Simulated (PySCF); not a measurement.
B3LYP has the VWN-RPA correlation part, as in Gaussian. 

The numbers are results of B3LYP-D3(BJ)/def2-TZVP (PySCF 2.14.0), not measurements.

```python
import json, numpy as np
from pyscf import gto, dft
from fastk import lowrank_exchange
atoms = """
O      0.488308    -0.000003    -0.000002
H     -0.488308     0.000003     0.000002
"""
def scf(charge, spin, dm0=None):
    mol = gto.M(atom=atoms, basis='def2-tzvp', ecp={}, charge=charge, spin=spin, verbose=4, max_memory=5040)
    mf = dft.KS(mol, xc='b3lyp').density_fit(auxbasis="def2-universal-jkfit")
    mf.disp = 'd3bj'
    mf.grids.level = 3
    mf.conv_tol = 1e-8
    mf.max_cycle = 60
    mf.kernel(dm0)
    if not mf.converged:
        mf = mf.newton().run(mf.mo_coeff, mf.mo_occ).undo_soscf()
    return mf
mf = scf(0, 1)
lowrank_exchange(mf)  # same exchange matrices as the stock routine, built faster for response steps
mo, _, stable, _ = mf.stability(return_status=True)
if not stable:
    mf.kernel(mf.make_rdm1(mo, mf.mo_occ))
e, occ = np.ravel(mf.mo_energy), np.ravel(mf.mo_occ)
ev = 27.211386245988
occupied, empty = np.sort(e[occ > 0]) * ev, np.sort(e[occ == 0]) * ev
print("highest occupied levels (eV):", np.round(occupied[-6:], 3))
print("lowest empty levels (eV):", np.round(empty[:6], 3))
res = dict(converged=bool(mf.converged), energy=mf.e_tot, dispersion=float(mf.get_dispersion()) if mf.do_disp() else 0.0, nlc=bool(mf.do_nlc()), nao=mf.mol.nao, cycles=mf.cycles,
           occupied=occupied[-8:].tolist(), empty=empty[:8].tolist(), dipole=mf.dip_moment().tolist(), s2=float(mf.spin_square()[0]),
           mulliken=mf.mulliken_pop(verbose=3)[1].tolist(), meta_lowdin=mf.mulliken_meta(verbose=3)[1].tolist())
res["spin_pop"] = mf.mulliken_spin_pop(verbose=3)[1].tolist()
json.dump(res, open("result.json", "w"))
```

Output (fastk is a local helper that only speeds up exchange builds; the second block of atomic charges is the meta-Löwdin one):

```
nuclear repulsion = 4.3347822350285
number of shells = 15
number of NR pGTOs = 54
number of NR cGTOs = 37
basis = def2-tzvp
ecp = {}

******** <class 'pyscf.df.df_jk.DFUKS'> ********
method = DFUKS
initial guess = minao
damping factor = 0
level_shift factor = 0
DIIS = <class 'pyscf.scf.diis.CDIIS'>
diis_start_cycle = 1
diis_space = 8
diis_damp = 0
SCF conv_tol = 1e-08
SCF conv_tol_grad = None
SCF max_cycles = 60
direct_scf = False
number electrons alpha = 5  beta = 4
XC library pyscf.dft.libxc version 7.1.2
    S. Lehtola, C. Steigemann, M. J. T. Oliveira, and M. A. L. Marques,  SoftwareX 7, 1–5 (2018)
XC functionals = b3lyp
    P. J. Stephens, F. J. Devlin, C. F. Chabalowski, and M. J. Frisch,  J. Phys. Chem. 98, 11623 (1994)
radial grids:
    Treutler-Ahlrichs [JCP 102, 346 (1995); DOI:10.1063/1.469408] (M4) radial grids

becke partition: Becke, JCP 88, 2547 (1988); DOI:10.1063/1.454033
grids dens level: 3
symmetrized grids: False
small_rho_cutoff = 0
tot grids = 23896
******** <class 'pyscf.df.df.DF'> ********
auxbasis = def2-universal-jkfit
Calc dispersion correction with DFTD3.
Parameters: xc=b3lyp, version=d3bj, atm=False
init E= -75.6486428666614
  alpha nocc = 5  HOMO = -0.39103780820766  LUMO = 0.013931023676804

WARN: beta  nocc = 4  HOMO -0.391037808207662 >= LUMO -0.391037808207657

WARN: HOMO -0.39103780820766 >= LUMO -0.391037808207657

cycle= 1 E= -75.7448369007266  delta_E= -0.0962  |g|= 0.243  |ddm|= 0.638
  alpha nocc = 5  HOMO = -0.277764690601188  LUMO = 0.0287178193079214
  beta  nocc = 4  HOMO = -0.254471363372517  LUMO = -0.118844572470707
  HOMO = -0.254471363373  LUMO = -0.118844572471  gap/eV = 3.69059
cycle= 2 E= -75.7383065244843  delta_E= 0.00653  |g|= 0.289  |ddm|= 0.321
  alpha nocc = 5  HOMO = -0.356695361950813  LUMO = 0.0217801159001354
  beta  nocc = 4  HOMO = -0.332198476611069  LUMO = -0.188367680670716
  HOMO = -0.332198476611  LUMO = -0.188367680671  gap/eV = 3.91384
cycle= 3 E= -75.7682009264264  delta_E= -0.0299  |g|= 0.023  |ddm|= 0.173
  alpha nocc = 5  HOMO = -0.349780157799223  LUMO = 0.026677696950145
  beta  nocc = 4  HOMO = -0.324832846892598  LUMO = -0.177820619678748
  HOMO = -0.324832846893  LUMO = -0.177820619679  gap/eV = 4.00041
cycle= 4 E= -75.7683890217719  delta_E= -0.000188  |g|= 0.00504  |ddm|= 0.0127
  alpha nocc = 5  HOMO = -0.350610588743905  LUMO = 0.025854861416768
  beta  nocc = 4  HOMO = -0.325175251549013  LUMO = -0.177581432152515
  HOMO = -0.325175251549  LUMO = -0.177581432153  gap/eV = 4.01623
cycle= 5 E= -75.7684011203722  delta_E= -1.21e-05  |g|= 0.000803  |ddm|= 0.00369
  alpha nocc = 5  HOMO = -0.350616643044589  LUMO = 0.0258670444944684
  beta  nocc = 4  HOMO = -0.324878277968025  LUMO = -0.177386063188813
  HOMO = -0.324878277968  LUMO = -0.177386063189  gap/eV = 4.01347
cycle= 6 E= -75.7684018656403  delta_E= -7.45e-07  |g|= 0.000204  |ddm|= 0.00108
  alpha nocc = 5  HOMO = -0.350677703020509  LUMO = 0.0258720895463256
  beta  nocc = 4  HOMO = -0.324853924757527  LUMO = -0.177388952786366
  HOMO = -0.324853924758  LUMO = -0.177388952786  gap/eV = 4.01273
cycle= 7 E= -75.7684019228857  delta_E= -5.72e-08  |g|= 2.65e-05  |ddm|= 0.000366
  alpha nocc = 5  HOMO = -0.350678613031754  LUMO = 0.025867305174053
  beta  nocc = 4  HOMO = -0.324854654944424  LUMO = -0.177389293048989
  HOMO = -0.324854654944  LUMO = -0.177389293049  gap/eV = 4.01274
cycle= 8 E= -75.7684019239097  delta_E= -1.02e-09  |g|= 5.02e-06  |ddm|= 5.21e-05
  alpha nocc = 5  HOMO = -0.350677746809254  LUMO = 0.0258677442819888
  beta  nocc = 4  HOMO = -0.324855573268124  LUMO = -0.177389411556419
  HOMO = -0.324855573268  LUMO = -0.177389411556  gap/eV = 4.01276
Extra cycle  E= -75.7684019239816  delta_E= -7.19e-11  |g|= 3.55e-06  |ddm|= 1.06e-05
converged SCF energy = -75.7684019239816  <S^2> = 0.75236386  2S+1 = 2.0023625
uhf_internal: lowest eigs of H = [1.19344919e-05 2.96835113e-01 5.32383431e-01]
<class 'pyscf.df.df_jk.DFUKS'> wavefunction is stable in the internal stability analysis
highest occupied levels (eV): [-25.917 -13.154 -12.456 -11.521  -9.542  -8.84 ]
lowest empty levels (eV): [-4.827  0.544  0.704  9.959 10.136 10.49 ]
Calc dispersion correction with DFTD3.
Parameters: xc=b3lyp, version=d3bj, atm=False
Dipole moment(X, Y, Z, Debye): -1.76982,  0.00001,  0.00001
 ** Mulliken atomic charges   ( Nelec_alpha | Nelec_beta ) **
charge of  0O =     -0.31541  (     4.66941      3.64600 )
charge of  1H =      0.31541  (     0.33059      0.35400 )
 ** Mulliken pop alpha/beta on meta-lowdin orthogonal AOs **
 ** Mulliken atomic charges   ( Nelec_alpha | Nelec_beta ) **
charge of  0O =     -0.34771  (     4.68662      3.66109 )
charge of  1H =      0.34771  (     0.31338      0.33891 )
 ** Mulliken Spin Density (per atom)  **
spin density of  0 O =      1.02341
spin density of  1 H =     -0.02341
```

Cost: around 4 core-seconds (rough).
